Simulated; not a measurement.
# BNH (doublet): trial inputs and their diagnosis at angle N2–B1–H3 = 157.2°

2 inputs are run for BNH (doublet) as typed; the log has to tell whether the result can be used and what must change.

Program: an electronic-structure code, Gaussian basis. Level of theory: the settings change from run to run. These are calculated values, not measurements.

12 further runs of the same task are left out: 1 for a mislabelled method, 9 that didn't finish, 2 set aside as unsound or not needed.

**1. The system**

The geometry derives from a PBE0/def2-TZVP stationary point (not a proven minimum). One angle is set to the value named; bond lengths are kept.

3 atoms, charge 0, spin multiplicity 2.

Atoms are counted from 1 here; the program's logs count them from 0.

Bond lengths: B1–N2 1.306 Å, B1–H3 1.174 Å. Angles: N2–B1–H3 157.2°.

**2. Try 1**

The input, in.yaml:

```yaml
crystal:
  periodic: [false, false, false]
  atoms:
    - {symbol: B, position_ang: [-0.149024, 0.000000, 0.649252]}
    - {symbol: N, position_ang: [0.109050, 0.000000, -0.630651]}
    - {symbol: H, position_ang: [0.083005, 0.000000, 1.799984]}
basis:
  gaussian: {orbitals: "6-31G*", fitting: {mean_field: def2-universal-jkfit}}
magnetization: {spin_polarized: false, initial_magnetization: 1}
correlation: {method: fic_mrcisd_q, electrons: valence, active_space: {window: {electrons: 4, orbitals: 3}}}
accuracy: high
scf: {lower_state_search: off}
```

On the command line:

```console
> dft run in.yaml --threads 1 --pin off --events-out ev --progress --plain --max-ram 2393MiB
```

Output:

```text
Functional definition: HF
  name "HF"
  cite "Fock, Z. Phys. 61, 126 (1930) doi:10.1007/BF01340294"
  parent pbe
  exchange = exact_x
  correlation = 0
these checks for a lower state are left out or cut short: stability, starts, cluster_reference, orbital_swaps, neighbouring_geometries, increment
170 factors; integrals over basis functions are off by at most 7.2e-2 eV
mean field evaluation 1: about -2164.8574 eV, gradient 2.3e1 eV
mean field evaluation 2: about -2165.7174 eV, gradient 1.8e1 eV
mean field evaluation 4: about -2166.6438 eV, gradient 8.7e-1 eV
mean field evaluation 8: about -2166.6606 eV, gradient 2.6e-6 eV
mean field -2166.66064339 eV, -79.6233100291 hartree, gradient 6.9e-9 eV, S^2 0.750000; 0 other end points of the search recorded, 0 dependent functions left out
reference -2166.66064339 eV, -79.6233100291 hartree; 7, 6 occupied and 25, 26 virtual orbitals, 170 factors
Error: 4 electrons in 3 orbitals form no window around the highest filled level of the reference
```

Wall time 0.09 s (1 thread of Intel Xeon Platinum 8488C, shared host).

Diagnosis: The run stopped with an error. The active window can't be built from these electrons and orbitals. Fix: choose counts that fit the spin, the electrons and the basis.

**3. Try 2**

The input, in.yaml:

```yaml
crystal:
  periodic: [false, false, false]
  atoms:
    - {symbol: B, position_ang: [-0.149024, 0.000000, 0.649252]}
    - {symbol: N, position_ang: [0.109050, 0.000000, -0.630651]}
    - {symbol: H, position_ang: [0.083005, 0.000000, 1.799984]}
basis:
  gaussian: {orbitals: 6-31G}
magnetization: {spin_polarized: false, initial_magnetization: 1}
correlation: {method: fic_mrcisd_q, electrons: all}
scf: {lower_state_search: full}
```

The command is unchanged.

Output:

```text
Error: this correlation method needs an active space: name one as the reference
```

Wall time 0.03 s (1 thread of Intel Xeon Platinum 8488C, shared host).

What is wrong: The run was refused. This method needs an active space and has none. To mend it, add an active_space block.

**4. How the runs ended**

```
try                 level                ended                                                               cause    time
  1  MRCISD+Q(4,3)/6-31G*  stopped by an error  the active window can't be built from these electrons and orbitals  0.09 s
  2  'fic_mrcisd_q'/6-31G              refused                      this method needs an active space and has none  0.03 s
```

1 stopped by an error, 1 refused.
